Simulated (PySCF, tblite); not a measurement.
# C2H3N: changes of charge

Aim: compute the changes of charge of C2H3N (`CC#N`).

Computed with tblite 0.8.0 and PySCF 2.14.0 and routines of our own; the level stands in each step. Atoms count from 0.

**Experimental background.**

The values are for the free molecule in the gas phase, and each $\pm$ is one standard deviation. The rotational lines were measured on low-pressure vapour in absorption cells [1][2].

For the main isotopologue, the ground-state constant $B_0$ is $9198.899134 \pm 0.000011$ MHz [1] or $9198.899167 \pm 0.000011$ MHz [2]. The two differ by three times the quoted error, which is immaterial for a calculation. The axial constant $A_0$ is 158099 MHz [2].

$B_0$ is averaged over zero-point motion, whereas an optimised geometry gives the equilibrium constant $B_e$. One part of the difference can be read from experiment: exciting the CCN bend $\nu_8$ raises $B$ by $27.530277 \pm 0.000049$ MHz [2]. As this mode is doubly degenerate, its zero-point motion alone lifts $B_0$ by about 28 MHz to first order. The other modes contribute too, so this is not the whole correction.

Isotopic substitution tests the geometry atom by atom. $B_0$ is 9194.349983 MHz for CH$_3$$^{13}$CN, 8933.309412 MHz for $^{13}$CH$_3$CN and 8922.038611 MHz for CH$_3$C$^{15}$N, all to better than 0.0001 MHz [1]. The nitrile carbon lies close to the centre of mass, so replacing it changes $B_0$ by only 4.55 MHz, against 265.59 MHz for the methyl carbon. The asymmetric top CH$_2$DCN has $A_0 = 121074.677 \pm 0.020$, $B_0 = 8759.19794 \pm 0.00023$ and $C_0 = 8608.54255 \pm 0.00024$ MHz, in Watson's S reduction [1].

The $^{14}$N quadrupole coupling $eQq$ along the symmetry axis is $-4.22324 \pm 0.0011$ MHz [1] or $-4.22308 \pm 0.0011$ MHz [2]. The fit in [1] relies on earlier hyperfine data, so the closeness of the two values should not be read as independent confirmation. To compare it with a computed field gradient, a value for the nuclear quadrupole moment must be chosen.

The bend $\nu_8$ lies at $365.024365 \pm 0.000009$ cm$^{-1}$ [2]. Its overtone is split into an $l=0$ level at $716.75042 \pm 0.00013$ cm$^{-1}$ and an $l=2$ level at $739.148225 \pm 0.000056$ cm$^{-1}$ [2]. A harmonic calculation places both at exactly twice the fundamental; the measured levels lie about 13 cm$^{-1}$ below and 9 cm$^{-1}$ above that point, so the splitting of 22.40 cm$^{-1}$ tests only an anharmonic treatment. The CC stretch $\nu_4$ at 920.290 cm$^{-1}$ and the CH$_3$ rock $\nu_7$ at 1041.855 cm$^{-1}$ are quoted from earlier work [2]. These two are anharmonic fundamentals, so computed harmonic frequencies should come out somewhat higher.

Sources

[1] "Rotational spectra of isotopic species of methyl cyanide, CH$_3$CN, in their ground vibrational states up to terahertz frequencies" (2009, arXiv:0910.3111)
[2] "Rotational spectroscopy as a tool to investigate interactions between vibrational polyads in symmetric top molecules: low-lying states $v_8 \le 2$ of methyl cyanide, CH$_3$CN" (2015, arXiv:1502.06867)

The runs below aren't set against these values.

### 1 The starting structure

6 atoms, charge 0, multiplicity 1; geometry from: start built from the parent or by distance geometry.

### 2 Relaxing the molecule with GFN2-xTB

Job settings and geometry (Å):

```
{"job": {"kind": "relax", "xc": "GFN2-xTB", "basis": "xTB"}, "charge": 0, "multiplicity": 1}
C     -0.478400    -0.009400    -0.013200
C      0.960300    -0.000500    -0.013100
N      2.136600    -0.026900     0.043900
H     -0.857900    -0.765100    -0.726400
H     -0.888200    -0.197600     1.005600
H     -0.866200     1.003600    -0.339800
```

Run with:

```console
OMP_NUM_THREADS=1 python redox_run.py task.json out
```

One launch serves the whole session: the jobs run in the order shown.

The program printed:

```text
step      E/eV     max force
  0    -236.29895    4.107
  1    -235.90352   14.551
  2    -236.40395    1.240
  3    -236.41686    0.540
  4    -236.42398    0.250
  5    -236.42469    0.126
  6    -236.42574    0.111
  7    -236.42593    0.081
  8    -236.42601    0.022
  9    -236.42603    0.020
 10    -236.42607    0.039
 11    -236.42609    0.030
 12    -236.42611    0.018
 13    -236.42613    0.026
 14    -236.42614    0.032
 15    -236.42615    0.019
 16    -236.42616    0.004
```

The steps of the relaxation: (the energy doesn't fall at every step)

```tsv
step	energy from step 0 (eV)	largest force (eV/Å)
0	0.0000	4.1072
1	0.3954	14.5513
2	-0.1050	1.2397
3	-0.1179	0.5395
4	-0.1250	0.2501
5	-0.1257	0.1259
6	-0.1268	0.1111
7	-0.1270	0.0806
8	-0.1271	0.0216
9	-0.1271	0.0198
10	-0.1271	0.0385
11	-0.1271	0.0300
12	-0.1272	0.0180
13	-0.1272	0.0263
14	-0.1272	0.0322
15	-0.1272	0.0192
16	-0.1272	0.0040
```

Distances of close pairs at the start and the end, largest changes first:

```tsv
bond	before (Å)	after (Å)	change (Å)
C0–H5	1.133	1.089	-0.043
C1–N2	1.178	1.143	-0.035
C0–H4	1.114	1.089	-0.025
C0–H3	1.106	1.089	-0.017
C0–C1	1.439	1.437	-0.002
```

The next job starts from the end point, and lists it.

### 3 Infrared spectrum with GFN2-xTB

Job settings and geometry (Å):

```
{"job": {"kind": "ir", "xc": "GFN2-xTB", "basis": "xTB"}, "charge": 0, "multiplicity": 1}
C     -0.486190     0.005084    -0.015660
C      0.950226    -0.007898     0.009392
N      2.092647    -0.018219     0.029188
H     -0.845112    -0.754812    -0.708748
H     -0.869580    -0.204877     0.982122
H     -0.835746     0.984703    -0.339443
```

The program printed:

```text
mode    cm-1     km/mol
  1     387.7      3.72
  2     387.8      3.72
  3     993.6      9.94
  4     998.5     17.84
  5     998.6     17.83
  6    1367.8     23.38
  7    1426.9     10.41
  8    1427.0     10.40
  9    2422.6    197.10
 10    3018.9      6.56
 11    3019.0      6.57
 12    3020.7      3.53
ZPE 116.451  H(298)-E 128.406  G(298)-E 56.157 kJ/mol  S 242.32 J/(mol K)
```

Which atoms move in the most intense modes:

```tsv
cm⁻¹	km/mol	atoms
994	9.9	C0 44 %, N2 27 %, C1 10 %
998	17.8	H3 38 %, H4 21 %, C0 19 %, C1 13 %
999	17.8	H5 37 %, H4 23 %, C0 19 %, C1 13 %
1368	23.4	H5 25 %, H3 25 %, H4 25 %, C0 24 %
1427	10.4	H5 51 %, H4 26 %, H3 18 %
1427	10.4	H3 45 %, H4 37 %, H5 12 %
2423	197.1	C1 60 %, N2 39 %
3019	6.6	H4 57 %, H5 20 %, H3 15 %
```

### 4 Geometry optimisation at PBE0-D3(BJ)/def2-SVP

Settings changed since step 3:

```diff
@@ -1,2 +1,2 @@
-{"job": {"kind": "ir", "xc": "GFN2-xTB", "basis": "xTB"}, "charge": 0, "multiplicity": 1}
+{"job": {"xc": "PBE0", "basis": "def2-SVP", "d3": "d3bj", "grid": 1, "kind": "geom"}, "charge": 0, "multiplicity": 1}
 C     -0.486190     0.005084    -0.015660
```

The program printed:

```text
step   0  E = -132.49339892  max force = 0.036915
step   1  E = -132.49436340  max force = 0.001519
step   2  E = -132.49436627  max force = 0.000080
optimisation converged
```

It took 1.9 s on 1 thread of Arm Neoverse V2, shared host.

Step by step:

```tsv
step	energy from step 0 (eV)	largest force component (eV/Å)
0	0.0000	1.8982
1	-0.0262	0.0781
2	-0.0263	0.0041
```

Distances of close pairs at the start and the end, largest changes first:

```tsv
bond	before (Å)	after (Å)	change (Å)
C0–C1	1.437	1.453	+0.016
C1–N2	1.143	1.157	+0.014
C0–H3	1.089	1.099	+0.010
C0–H4	1.089	1.099	+0.010
C0–H5	1.089	1.099	+0.010
```

The end geometry stands in the next job.

```tsv
at the end point	value
point group (found at 0.08 Å tolerance)	C3v
rotational constants (GHz, main isotopes)	157.1, 9.236, 9.236
dipole moment (D)	3.83
```

### 5 Harmonic vibrations (C₂H₃N): PBE0-D3(BJ)/def2-SVP

Job settings and geometry (Å):

```
{"job": {"xc": "PBE0", "basis": "def2-SVP", "d3": "d3bj", "grid": 2, "kind": "hessian"}, "charge": 0, "multiplicity": 1}
C     -0.486148     0.004765    -0.016047
C      0.966377    -0.009301     0.009999
N      2.122935    -0.020420     0.030781
H     -0.861573    -0.759243    -0.711730
H     -0.886624    -0.204310     0.986210
H     -0.851281     0.988808    -0.343068
```

The program printed:

```text
coarse grid: 5096 points
cycle   1  E = -132.4360538659  dE =  2.081e-01  |g| = 4.006e-01  |ddm| = 2.576e+00
cycle   2  E = -132.2876322122  dE =  1.484e-01  |g| = 9.080e-01  |ddm| = 1.018e+00
cycle   3  E = -132.4773406745  dE = -1.897e-01  |g| = 6.060e-02  |ddm| = 6.689e-01
cycle   4  E = -132.4782146556  dE = -8.740e-04  |g| = 2.162e-02  |ddm| = 7.788e-02
cycle   5  E = -132.4783271669  dE = -1.125e-04  |g| = 3.752e-03  |ddm| = 1.981e-02
cycle   6  E = -132.4783306868  dE = -3.520e-06  |g| = 6.735e-04  |ddm| = 4.326e-03
final grid: 49528 points
cycle   7  E = -132.4943746295  dE = -8.474e-06  |g| = 4.215e-03  |ddm| = 1.359e-02
cycle   8  E = -132.4943748355  dE = -2.059e-07  |g| = 4.187e-03  |ddm| = 7.253e-03
cycle   9  E = -132.4943791706  dE = -4.335e-06  |g| = 7.979e-04  |ddm| = 3.545e-03
cycle  10  E = -132.4943793093  dE = -1.387e-07  |g| = 1.607e-04  |ddm| = 6.295e-04
cycle  11  E = -132.4943793149  dE = -5.659e-09  |g| = 2.598e-05  |ddm| = 1.471e-04
cycle  12  E = -132.4943793151  dE = -1.778e-10  |g| = 2.551e-06  |ddm| = 2.944e-05
cycle  13  E = -132.4943793151  dE = -6.821e-13  |g| = 3.435e-07  |ddm| = 4.088e-06
converged SCF energy = -132.4943793151

mode    cm-1
  1     386.4
  2     386.4
  3     964.2
  4    1037.6
  5    1037.6
  6    1383.3
  7    1440.6
  8    1440.6
  9    2421.9
 10    3074.1
 11    3179.2
 12    3179.2
ZPE 119.214  H(298)-E 131.158  G(298)-E 58.845 kJ/mol  S 242.54 J/(mol K)
```

Run time: 13 s. Hardware: 1 thread of Arm Neoverse V2, shared host; peak memory 0.77 GiB.

Zero-point energy 119.21 kJ/mol (xTB gave 116.45).

### 6 Single point (C₂H₃N): wB97X-D3(BJ)/ma-def2-TZVP

Geometry: PBE0-D3(BJ)/def2-SVP.

Job settings and geometry (Å):

```
{"job": {"kind": "sp", "xc": "wB97X", "basis": "ma-def2-TZVP", "d3": "d3bj", "grid": 2}, "charge": 0, "multiplicity": 1}
C     -0.486148     0.004765    -0.016047
C      0.966377    -0.009301     0.009999
N      2.122935    -0.020420     0.030781
H     -0.861573    -0.759243    -0.711730
H     -0.886624    -0.204310     0.986210
H     -0.851281     0.988808    -0.343068
```

The program printed:

```text
coarse grid: 5096 points
cycle   1  E = -132.8023876078  dE =  2.667e-01  |g| = 4.879e-01  |ddm| = 1.776e+00
cycle   2  E = -132.7455867746  dE =  5.680e-02  |g| = 7.720e-01  |ddm| = 7.610e-01
cycle   3  E = -132.8659826688  dE = -1.204e-01  |g| = 3.664e-02  |ddm| = 3.887e-01
cycle   4  E = -132.8663675396  dE = -3.849e-04  |g| = 8.890e-03  |ddm| = 5.454e-02
cycle   5  E = -132.8663929529  dE = -2.541e-05  |g| = 3.040e-03  |ddm| = 1.342e-02
cycle   6  E = -132.8663960408  dE = -3.088e-06  |g| = 7.892e-04  |ddm| = 5.531e-03
final grid: 49528 points
cycle   7  E = -132.8567338002  dE = -1.990e-05  |g| = 1.747e-03  |ddm| = 5.402e-02
cycle   8  E = -132.8567340302  dE = -2.300e-07  |g| = 1.621e-03  |ddm| = 3.641e-03
cycle   9  E = -132.8567345309  dE = -5.007e-07  |g| = 4.868e-04  |ddm| = 1.040e-03
cycle  10  E = -132.8567345788  dE = -4.792e-08  |g| = 1.550e-04  |ddm| = 3.254e-04
cycle  11  E = -132.8567345844  dE = -5.612e-09  |g| = 1.653e-05  |ddm| = 1.375e-04
converged SCF energy = -132.8567345844
```

Wall time 2.6 s (1 thread of Arm Neoverse V2, shared host).

The fields below are evaluated on a grid from the run's orbitals.

Frontier orbitals at wB97X/ma-def2-TZVP, with the share of their density that lies nearest to each atom:

```tsv
orbital	energy (eV)	lies on
HOMO	-11.99	N2 49 %; C1 36 %; H3 6 %
LUMO	0.80	H3, H4, H5 about 27 % each; N2 12 %
```

ELF in a plane through or near 4 of the atoms.

Ten even steps from ' ' (0.00) to '@' (1.00):
```
                                                        
                                                        
                                                        
                                                        
                                                        
                    ......      ..::::........          
                  ..::--::..  ..::====----==--::        
                  --++**++----==++********####**::      
                ..--**##====####==**%%**##@@@@%%++..    
                  --++==++::@@##++--%%----@@@@@@**::    
                  --++==::::@@##----%%::--@@@@@@**::    
                ..**%%@@##**####==##%%####@@@@%%++..    
              ..++@@@@@@@@##----++********####**::      
              ::##@@@@@@@@##..  ::--==----==--::        
                ++@@@@@@@@**      ..::........          
                  ++##%%**::                            
                    ::::..                              
                                                        
                                                        
                                                        
```
The map spans 9.4 Å across and 7.2 Å up, centred on the molecule. Atoms in the plane (x, y in Å): C0 (-0.5, 0.0), C1 (1.0, 0.0), N2 (2.1, 0.0), H5 (-0.9, -1.0).

log10 of the density (e/Å³) in the same plane.

Ten even steps from '0' (-4.0) to '9' (1.3):
```
0000000000000000000000000000
0000000000000000000000000000
0000000000000000000000000000
0000000001111111111111100000
0000000112222222222222210000
0000000223444433444443322100
0000001234555544555554432200
0000011345666666666666543210
0000012346677777777887654310
0000012346779878988997754321
0000012346779878988997754321
0000012346778777777887654311
0000012346777766666666543210
0000001345666554555554432200
0000001234555544444443322100
0000000123344332222222210000
0000000112333221111111100000
0000000001111100000000000000
0000000000000000000000000000
0000000000000000000000000000
```
The map spans 9.4 Å across and 7.2 Å up, centred on the molecule. Atoms in the plane (x, y in Å): C0 (-0.5, 0.0), C1 (1.0, 0.0), N2 (2.1, 0.0), H5 (-0.9, -1.0).

On the surface of density 0.002 e/bohr³ the electrostatic potential runs from -1.83 V near N2 to 1.55 V near H4.

### 7 Single point (C2H3N+ (doublet)): wB97X-D3(BJ)/ma-def2-TZVP

Geometry: PBE0-D3(BJ)/def2-SVP, that of another charge or spin state.

Job settings and geometry (Å):

```
{"job": {"kind": "sp", "xc": "wB97X", "basis": "ma-def2-TZVP", "d3": "d3bj", "grid": 2}, "charge": 1, "multiplicity": 2}
C     -0.486148     0.004765    -0.016047
C      0.966377    -0.009301     0.009999
N      2.122935    -0.020420     0.030781
H     -0.861573    -0.759243    -0.711730
H     -0.886624    -0.204310     0.986210
H     -0.851281     0.988808    -0.343068
```

The program printed:

```text
final grid: 49528 points
cycle   1  E = -132.3843121959  dE = -3.529e-02  |g| = 2.102e-01  |ddm| = 3.859e-01
cycle   2  E = -132.3893559819  dE = -5.044e-03  |g| = 1.833e-01  |ddm| = 2.636e-01
cycle   3  E = -132.4035465428  dE = -1.419e-02  |g| = 3.290e-02  |ddm| = 1.203e-01
cycle   4  E = -132.4040549897  dE = -5.084e-04  |g| = 6.017e-03  |ddm| = 2.303e-02
cycle   5  E = -132.4041442869  dE = -8.930e-05  |g| = 4.441e-03  |ddm| = 1.141e-02
cycle   6  E = -132.4041762394  dE = -3.195e-05  |g| = 1.631e-03  |ddm| = 5.761e-03
cycle   7  E = -132.4041882216  dE = -1.198e-05  |g| = 5.414e-04  |ddm| = 4.836e-03
cycle   8  E = -132.4041891886  dE = -9.670e-07  |g| = 1.478e-04  |ddm| = 1.452e-03
cycle   9  E = -132.4041892523  dE = -6.370e-08  |g| = 5.371e-05  |ddm| = 3.680e-04
cycle  10  E = -132.4041892611  dE = -8.781e-09  |g| = 2.452e-05  |ddm| = 1.296e-04
converged SCF energy = -132.4041892611
```

Run time: 3.4 s. Hardware: 1 thread of Arm Neoverse V2, shared host.

### 8 Geometry optimisation with GFN2-xTB

This step treats C₂H₃N+ (doublet), labelled `CC#[N+]` (the label fixes atoms and charge, not where charge and spin sit).

Job settings and geometry (Å):

```
{"job": {"kind": "relax", "xc": "GFN2-xTB", "basis": "xTB"}, "charge": 1, "multiplicity": 2}
C     -0.469900    -0.001400    -0.021300
C      0.955600    -0.000600    -0.013000
N      2.140400    -0.028000     0.034000
H     -0.864100    -0.744600    -0.732300
H     -0.889800    -0.208200     0.997500
H     -0.862300     0.987100    -0.351800
```

The program printed:

```text
step      E/eV     max force
  0    -220.22167    4.133
  1    -220.04037    9.936
  2    -220.31157    1.221
  3    -220.32152    0.503
  4    -220.32854    0.381
  5    -220.33059    0.256
  6    -220.33296    0.123
  7    -220.33379    0.114
  8    -220.33413    0.069
  9    -220.33418    0.029
 10    -220.33421    0.030
 11    -220.33428    0.061
 12    -220.33440    0.090
 13    -220.33456    0.079
 14    -220.33472    0.056
 15    -220.33492    0.074
 16    -220.33538    0.336
 17    -220.33629    0.453
 18    -220.32997    1.360
 19    -220.33324    0.606
 20    -220.32959    0.605
 21    -220.34152    0.207
 22    -220.34373    0.336
 23    -220.34596    0.324
 24    -220.34872    0.293
 25    -220.35001    0.100
 26    -220.35101    0.148
 27    -220.35166    0.213
 28    -220.35235    0.181
 29    -220.35268    0.096
 30    -220.35278    0.034
 31    -220.35285    0.043
 32    -220.35292    0.073
 33    -220.35299    0.075
 34    -220.35303    0.038
 35    -220.35303    0.009
```

The steps of the relaxation: (not every step is listed) (the energy doesn't fall at every step)

```tsv
step	energy from step 0 (eV)	largest force (eV/Å)
0	0.0000	4.1325
1	0.1813	9.9355
2	-0.0899	1.2205
3	-0.0999	0.5032
4	-0.1069	0.3808
5	-0.1089	0.2562
6	-0.1113	0.1229
7	-0.1121	0.1136
8	-0.1125	0.0688
10	-0.1125	0.0300
12	-0.1127	0.0896
14	-0.1131	0.0556
16	-0.1137	0.3362
18	-0.1083	1.3596
20	-0.1079	0.6050
22	-0.1221	0.3363
24	-0.1270	0.2932
26	-0.1293	0.1476
28	-0.1307	0.1805
30	-0.1311	0.0341
31	-0.1312	0.0427
32	-0.1313	0.0729
33	-0.1313	0.0745
34	-0.1314	0.0382
35	-0.1314	0.0091
```

Close pairs (by a distance rule), those that changed most:

```tsv
bond	before (Å)	after (Å)	change (Å)
C1–N2	1.186	1.144	-0.042
C0–C1	1.426	1.408	-0.017
C0–H4	1.121	1.105	-0.016
C0–H5	1.114	1.106	-0.008
C0–H3	1.101	1.105	+0.004
```

The next job starts from the end point, and lists it.

### 9 Harmonic vibrations with GFN2-xTB

Job settings and geometry (Å):

```
{"job": {"kind": "ir", "xc": "GFN2-xTB", "basis": "xTB"}, "charge": 1, "multiplicity": 2}
C     -0.469085    -0.009602    -0.018418
C      0.934276    -0.114637     0.037295
N      2.068688     0.029268     0.007250
H     -0.819604    -0.726138    -0.783400
H     -0.847767    -0.149255     1.010490
H     -0.856577     0.974644    -0.340221
```

The program printed:

```text
mode    cm-1     km/mol
  1     313.1     31.62
  2     333.8      0.25
  3     755.0    285.59
  4     806.8     80.87
  5     999.7    113.49
  6    1125.7    353.89
  7    1193.8    123.00
  8    1221.4    112.71
  9    2295.0    165.94
 10    2793.5    175.22
 11    2842.7    230.34
 12    2854.3    261.35
ZPE 104.880  H(298)-E 117.539  G(298)-E 39.681 kJ/mol  S 261.14 J/(mol K)
```

Which atoms move in the most intense modes:

```tsv
cm⁻¹	km/mol	atoms
755	285.6	H4 32 %, H3 32 %, C0 19 %, H5 14 %
1000	113.5	C0 25 %, N2 21 %, H4 14 %, H3 14 %
1126	353.9	H3 33 %, H4 33 %, C0 20 %
1194	123.0	H5 44 %, H4 27 %, H3 26 %
2295	165.9	C1 59 %, N2 39 %
2794	175.2	H5 41 %, H4 26 %, H3 26 %
2843	230.3	H3 46 %, H4 45 %
2854	261.4	H5 53 %, H4 23 %, H3 22 %
```

### 10 Relaxing the molecule at PBE0-D3(BJ)/def2-SVP

This step treats C2H3N+ (doublet), labelled `CC#[N+]` (the label fixes atoms and charge, not where charge and spin sit).

Settings changed since step 9:

```diff
@@ -1,2 +1,2 @@
-{"job": {"kind": "ir", "xc": "GFN2-xTB", "basis": "xTB"}, "charge": 1, "multiplicity": 2}
+{"job": {"xc": "PBE0", "basis": "def2-SVP", "d3": "d3bj", "grid": 1, "kind": "geom"}, "charge": 1, "multiplicity": 2}
 C     -0.469085    -0.009602    -0.018418
```

The program printed:

```text
step   0  E = -132.04441353  max force = 0.137307
step   1  E = -132.05538890  max force = 0.014476
step   2  E = -132.05568835  max force = 0.002888
step   3  E = -132.05569440  max force = 0.000275
optimisation converged
```

Run time: 4.1 s. Hardware: 1 thread of Arm Neoverse V2, shared host.

Along the way:

```tsv
step	energy from step 0 (eV)	largest force component (eV/Å)
0	0.0000	7.0606
1	-0.2987	0.7444
2	-0.3068	0.1485
3	-0.3070	0.0141
```

Close pairs (by a distance rule), those that changed most:

```tsv
bond	before (Å)	after (Å)	change (Å)
C1–N2	1.144	1.208	+0.064
C0–H5	1.106	1.135	+0.030
C0–C1	1.408	1.396	-0.012
C0–H4	1.105	1.108	+0.003
C0–H3	1.105	1.108	+0.003
```

The next job starts from the end point, and lists it.

```tsv
at the end point	value
point group (found at 0.08 Å tolerance)	Cs
rotational constants (GHz, main isotopes)	151.7, 9.317, 9.278
⟨S²⟩	0.754
```

(Part 1 of 2 ends here.)
